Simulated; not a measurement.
**BSiHO (triplet): correlated methods under varied settings at distance O2–Si3 = 3.038 Å**

What do other methods and options give for BSiHO (triplet) at this geometry, and how long do they take?

The runs use an electronic-structure code, Gaussian basis; the settings change from run to run.

13 further runs of the same task are left out: 12 that didn't finish, 1 set aside as unsound or not needed.

## (1) What is computed

The geometry derives from a PBE0/def2-TZVP stationary point (not a proven minimum). One bond is set to the value named and the two fragments are kept rigid.

4 atoms, charge 0, spin multiplicity 3.

Atoms are counted from 1 here; the program's logs count them from 0.

Bond lengths: B1–O2 1.301 Å, B1–H4 1.196 Å. Angles: O2–B1–H4 128.4°.

## (2) HF/def2-SVP

in.yaml reads:

```yaml
crystal:
  periodic: [false, false, false]
  atoms:
    - {symbol: B, position_ang: [0.000007, -0.301381, 1.200636]}
    - {symbol: O, position_ang: [-0.000023, -0.183397, -0.095256]}
    - {symbol: Si, position_ang: [0.000016, -0.079548, -3.131480]}
    - {symbol: H, position_ang: [-0.000001, 0.564326, 2.026099]}
basis:
  gaussian: {orbitals: def2-SVP, point_charges: [{charge: -1.00, position_ang: [3.843, -0.705, 0.066]}]}
magnetization: {spin_polarized: false, initial_magnetization: 2}
hamiltonian: {xc: hf}
output: {forces: true, orbitals: {seedname: orbitals}}
```

Started as:

```console
dft run in.yaml --threads 1 --pin off --events-out ev --progress --plain --max-ram 2393MiB
```

What it wrote:

```text
Functional definition: HF
  name "HF"
  cite "Fock, Z. Phys. 61, 126 (1930) doi:10.1007/BF01340294"
  parent pbe
  exchange = exact_x
  correlation = 0
493 factors; integrals over basis functions are off by at most 8.8e-4 eV
mean field evaluation 1: about -10574.9709 eV, gradient 4.0e1 eV
mean field evaluation 2: about -10575.0077 eV, gradient 4.0e1 eV
mean field evaluation 4: about -10579.4099 eV, gradient 3.0e0 eV
mean field evaluation 8: about -10579.4789 eV, gradient 3.5e-1 eV
mean field evaluation 16: about -10579.4959 eV, gradient 2.5e-5 eV
mean field evaluation 32: about -10579.3773 eV, gradient 4.2e-1 eV
mean field evaluation 64: about -10579.1016 eV, gradient 3.1e-1 eV
mean field evaluation 96: about -10579.4620 eV, gradient 4.3e-1 eV
mean field evaluation 128: about -10579.4789 eV, gradient 3.4e-1 eV
mean field evaluation 160: about -10579.4959 eV, gradient 2.7e-5 eV
mean field evaluation 192: about -10565.0226 eV, gradient 1.0e1 eV
mean field -10579.49591160 eV, -388.7893037113 hartree, gradient 8.1e-6 eV, S^2 2.000000; 2 other end points of the search recorded, 0 dependent functions left out
the calculation of the forces begins
reference -10579.49591160 eV, -388.7893037113 hartree; 15, 13 occupied and 36, 38 virtual orbitals, 493 factors
Total energy: -10579.49591160 eV, -388.7893037113 hartree
Atom 0 at     0.000007    -0.301381     1.200636 Å, force     0.601742     3.910913    -9.575619 eV/Å
Atom 1 at    -0.000023    -0.183397    -0.095256 Å, force    -0.494697    -2.387531     7.981299 eV/Å
Atom 2 at     0.000016    -0.079548    -3.131480 Å, force    -0.010293    -0.013712     0.218673 eV/Å
Atom 3 at    -0.000001     0.564326     2.026099 Å, force    -0.038520    -1.491305     1.188243 eV/Å
Dipole moment:     0.172420    -0.131158     0.972121 e Å
```

It took 3.3 s on 1 thread of Intel Xeon at 2.50GHz, shared host.

## (3) CCSDT(Q) on UHF/STO-3G

in.yaml reads:

```yaml
crystal:
  periodic: [false, false, false]
  atoms:
    - {symbol: B, position_ang: [0.000007, -0.301381, 1.200636]}
    - {symbol: O, position_ang: [-0.000023, -0.183397, -0.095256]}
    - {symbol: Si, position_ang: [0.000016, -0.079548, -3.131480]}
    - {symbol: H, position_ang: [-0.000001, 0.564326, 2.026099]}
basis:
  gaussian: {orbitals: STO-3G}
magnetization: {spin_polarized: true, initial_magnetization: 2}
correlation: {method: ccsdt_q, electrons: valence}
output: {forces: true}
```

Launched as before.

What it wrote, shortened:

```text
Functional definition: HF
  name "HF"
  cite "Fock, Z. Phys. 61, 126 (1930) doi:10.1007/BF01340294"
  parent pbe
[...]
315 factors; integrals over basis functions are off by at most 4.2e-8 eV
[...]
mean field -10455.82027454 eV, -384.2443078798 hartree, gradient 2.3e-6 eV, S^2 2.611460; 26 other end points of the search recorded, 0 dependent functions left out
determinant -10455.82027454 eV, -384.2443078798 hartree, with singles and doubles -10459.98166660 eV, -384.3972362172 hartree
determinant -10455.81692645 eV, -384.2441848399 hartree, with singles and doubles -10459.98128956 eV, -384.3972223615 hartree
determinant -10455.65952873 eV, -384.2384005803 hartree, with singles and doubles -10459.84015494 eV, -384.3920357598 hartree
determinant -10455.65491316 eV, -384.2382309611 hartree, with singles and doubles -10459.83882650 eV, -384.3919869406 hartree
[...]
7 core orbitals not correlated: weight in the atoms' cores, before any rotation towards them, 1.000 or more for the frozen orbitals, at most 0.000 for the correlated occupied ones
reference -10455.82027454 eV, -384.2443078798 hartree; 8, 6 occupied and 5, 7 virtual orbitals, 315 factors
second order -2.43371564 eV of doubles, -0.00000000 eV of singles
cycle   1  -2.78219329 eV  change   -3.5e-1 eV  update   1.3e-1
[...]
cycle  23  -4.54232169 eV  change   -6.6e-9 eV  update   5.5e-8
perturbative correction -0.00634076 eV, -0.0002330188 hartree
[...]
Total energy: -10460.36893700 eV, -384.4114681420 hartree
Atom 0 at     0.000007    -0.301381     1.200636 Å, force    -0.000200     3.160131    -5.323306 eV/Å
Atom 1 at    -0.000023    -0.183397    -0.095256 Å, force     0.000149    -1.729296     4.587235 eV/Å
Atom 2 at     0.000016    -0.079548    -3.131480 Å, force    -0.000002    -0.007560     0.123580 eV/Å
Atom 3 at    -0.000001     0.564326     2.026099 Å, force     0.000053    -1.423275     0.612490 eV/Å
Dipole moment:     0.000005    -0.065301     0.213616 e Å
```

Wall time 64 s (1 thread of Intel Xeon at 2.50GHz, shared host); peak memory 0.29 GiB.

From the report: ⟨S²⟩ of the determinant 2.611 (pure triplet: 2.00); correlation -4.5487 eV; T1 0.102; largest double amplitude 0.15. The determinant is far from a pure spin state, so its energy mixes those of several spin states (harmless only where they are near-degenerate, as at dissociation).

## (4) CASCI(6,6)/6-31G

Changes to in.yaml since step 3:

```diff
@@ -8,5 +8,6 @@
 basis:
-  gaussian: {orbitals: STO-3G}
-magnetization: {spin_polarized: true, initial_magnetization: 2}
-correlation: {method: ccsdt_q, electrons: valence}
+  gaussian: {orbitals: 6-31G}
+magnetization: {spin_polarized: false, initial_magnetization: 2}
+correlation: {active_space: {window: {electrons: 6, orbitals: 6}, fixed_orbitals: true}}
+accuracy: high
 output: {forces: true}
```

Launched as before.

What it wrote, shortened:

```text
Functional definition: HF
  name "HF"
  cite "Fock, Z. Phys. 61, 126 (1930) doi:10.1007/BF01340294"
  parent pbe
[...]
689 factors; integrals over basis functions are off by at most 4.5e-9 eV
[...]
mean field -10582.61635163 eV, -388.9039777676 hartree, gradient 4.6e-8 eV, S^2 2.000000; 7 other end points of the search recorded, 0 dependent functions left out
reference -10582.61635163 eV, -388.9039777676 hartree; 15, 13 occupied and 18, 20 virtual orbitals, 689 factors
state -10583.12203904 eV, -388.9225614371 hartree
[...]
Total energy: -10583.12203904 eV, -388.9225614371 hartree
Atom 0 at     0.000007    -0.301381     1.200636 Å, force    -0.000270     3.674658    -6.109081 eV/Å
Atom 1 at    -0.000023    -0.183397    -0.095256 Å, force     0.000238    -1.883645     5.513135 eV/Å
Atom 2 at     0.000016    -0.079548    -3.131480 Å, force    -0.000022    -0.017699     0.174737 eV/Å
Atom 3 at    -0.000001     0.564326     2.026099 Å, force     0.000055    -1.773315     0.421209 eV/Å
Dipole moment:     0.000014    -0.015698     0.871019 e Å
```

Run time: 4.3 s. Hardware: 1 thread of Intel Xeon at 2.50GHz, shared host.

From the report: 400 determinants; active occupations 1.98, 1.96, 1.00, 1.00, 0.04, 0.02.

## (5) HF/cc-pVDZ

in.yaml reads:

```yaml
crystal:
  periodic: [false, false, false]
  atoms:
    - {symbol: B, position_ang: [0.000007, -0.301381, 1.200636]}
    - {symbol: O, position_ang: [-0.000023, -0.183397, -0.095256]}
    - {symbol: Si, position_ang: [0.000016, -0.079548, -3.131480]}
    - {symbol: H, position_ang: [-0.000001, 0.564326, 2.026099]}
basis:
  gaussian: {orbitals: cc-pVDZ}
magnetization: {spin_polarized: true, initial_magnetization: 2}
hamiltonian: {xc: hf}
scf: {lower_state_search: off}
output: {orbitals: {seedname: orbitals}}
```

Launched as before.

What it wrote, shortened:

```text
Functional definition: HF
  name "HF"
  cite "Fock, Z. Phys. 61, 126 (1930) doi:10.1007/BF01340294"
  parent pbe
[...]
487 factors; integrals over basis functions are off by at most 9.1e-4 eV
[...]
mean field -10584.51182012 eV, -388.9736349495 hartree, gradient 2.9e-6 eV, S^2 2.167261; 0 other end points of the search recorded, 0 dependent functions left out
reference -10584.51182012 eV, -388.9736349495 hartree; 15, 13 occupied and 36, 38 virtual orbitals, 487 factors
Total energy: -10584.51182012 eV, -388.9736349495 hartree
Checks for a lower state left out: stability, starts, cluster_reference, orbital_swaps, neighbouring_geometries, increment
```

Run time: 2 s. Hardware: 1 thread of Intel Xeon at 2.50GHz, shared host.

From the report: ⟨S²⟩ of the determinant 2.167 (pure triplet: 2.00).

## (6) BCCD(T) on ROHF/6-31G*

in.yaml reads:

```yaml
crystal:
  periodic: [false, false, false]
  atoms:
    - {symbol: B, position_ang: [0.000007, -0.301381, 1.200636]}
    - {symbol: O, position_ang: [-0.000023, -0.183397, -0.095256]}
    - {symbol: Si, position_ang: [0.000016, -0.079548, -3.131480]}
    - {symbol: H, position_ang: [-0.000001, 0.564326, 2.026099]}
basis:
  gaussian: {orbitals: "6-31G*", point_charges: [{charge: 0.50, position_ang: [3.350, 0.380, -0.149]}]}
magnetization: {spin_polarized: false, initial_magnetization: 2}
hamiltonian: {pseudopotentials: {relativity: scalar}}
correlation: {method: bccd_t, electrons: outside_noble_gas}
accuracy: high
output: {forces: true}
```

Launched as before.

What it wrote, shortened:

```text
Functional definition: HF
  name "HF"
  cite "Fock, Z. Phys. 61, 126 (1930) doi:10.1007/BF01340294"
  parent pbe
[...]
923 factors; integrals over basis functions are off by at most 1.9e-8 eV
[...]
mean field -10600.14960294 eV, -389.5483128684 hartree, gradient 3.4e-8 eV, S^2 2.000000; 13 other end points of the search recorded, 0 dependent functions left out
[...]
determinant -10600.14960294 eV, -389.5483128684 hartree, with singles and doubles -10609.37785500 eV, -389.8874448767 hartree
determinant -10599.75978980 eV, -389.5339874999 hartree, with singles and doubles -10609.04841719 eV, -389.8753382603 hartree
determinant -10599.68787187 eV, -389.5313445648 hartree, with singles and doubles -10608.98241210 eV, -389.8729126182 hartree
determinant -10596.80713982 eV, -389.4254796147 hartree, with singles and doubles -10605.47626681 eV, -389.7440641554 hartree
[...]
reference -10600.14960294 eV, -389.5483128684 hartree; 8, 6 occupied and 36, 38 virtual orbitals, 923 factors
second order -8.65879690 eV of doubles, -0.04780419 eV of singles
cycle   1  -9.15502106 eV  change    7.4e-2 eV  update   3.8e-2
[...]
cycle  43  -9.16697735 eV  change   1.2e-10 eV  update   1.7e-9
perturbative correction -0.41809015 eV, -0.0153645295 hartree
[...]
Total energy: -10609.73467044 eV, -389.9005576021 hartree
Relativity: scalar
Atom 0 at     0.000007    -0.301381     1.200636 Å, force    -0.184556     2.839531    -5.731484 eV/Å
Atom 1 at    -0.000023    -0.183397    -0.095256 Å, force     0.205769    -1.703523     4.743438 eV/Å
Atom 2 at     0.000016    -0.079548    -3.131480 Å, force     0.037113    -0.007834     0.185127 eV/Å
Atom 3 at    -0.000001     0.564326     2.026099 Å, force    -0.000699    -1.125959     0.907422 eV/Å
Dipole moment:    -0.095227    -0.053438     0.658844 e Å
```

Run time: 1.8 min. Hardware: 1 thread of Intel Xeon at 2.50GHz, shared host; peak memory 0.4 GiB.

From the report: correlation -9.5851 eV; largest double amplitude 0.07.

## (7) The runs in one table

Where basis and cores are those of an earlier UCCSDT(Q)/cc-pVDZ run (-10594.6096 eV), and the state is the same kind, the miss against it is given.

| level | correlated | functions | energy (eV) | from UCCSDT(Q) (meV) | time |
| --- | --- | --- | --- | --- | --- |
| HF/def2-SVP (beside a point charge) |  | 51 | -10579.4959 |  | 3.3 s |
| CCSDT(Q) on UHF/STO-3G | valence | 20 | -10460.3689 |  | 64 s |
| CASCI(6,6)/6-31G |  | 33 | -10583.1220 |  | 4.3 s |
| HF/cc-pVDZ |  | 51 | -10584.5118 | 10097.8 | 2 s |
| BCCD(T) on ROHF/6-31G* (beside a point charge, relativity set) | outside noble gas | 51 | -10609.7347 |  | 1.8 min |

## (8) Summary of results

| quantity | value |
| --- | --- |
| runs | 5 |
| quickest | HF/cc-pVDZ, 2 s |
| slowest | BCCD(T) on ROHF/6-31G* (beside a point charge, relativity set), 1.8 min |

**Reading.** Total energies in different bases, with other cores or another treatment of relativity can't be set against each other. BCCD(T) on ROHF/6-31G* (beside a point charge, relativity set) took 55 times as long as HF/cc-pVDZ; the jobs differ in more than the method. Hartree-Fock, CASSCF and CASCI lack dynamic correlation by design.
